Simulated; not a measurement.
Task: Ta (bcc (W type), space group No. 229) is relaxed with the unnamed program at the PBEsol level (PAW). What lattice parameters of the conventional cell result?

Result: a = 3.281 Å.

Measured, for comparison: a (Å) 3.299 [static lattice; 0 K; as given in Daniel Mejia-Rodriguez, S. B. Trickey, Physical review. B. (2018), arXiv:1807.09216] against 3.281. The calculation is for a static lattice.

Space group Im-3m (bcc (W type)). The PBEsol relaxation kept the symmetry of its start. The run is not spin-polarised. Spin–orbit coupling is left out wherever it is not named.

Potentials: the earlier of the program's two PAW sets. The files were generated under PBE; for other functionals the program regenerates the frozen cores, and for LDA and PBEsol the local potential too.
